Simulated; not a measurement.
Q: Li (bcc (W type), Im-3m) is relaxed with the unnamed program at the r²SCAN level (PAW). What lattice parameters of the conventional cell result?

A: a = 3.476 Å.

Measured, for comparison: a (Å) 3.449 [static lattice; 0 K; as given in Gábor I. Csonka, John P. Perdew, Adrienn Ruzsinszky et al., Physical Review B (2009), arXiv:0903.4037] against 3.476. The calculation is for a static lattice.

The r²SCAN relaxation kept the symmetry of its start.

Potentials: the earlier of the program's two PAW sets. The files were generated under PBE; for other functionals the program regenerates the frozen cores, and for LDA and PBEsol the local potential too.
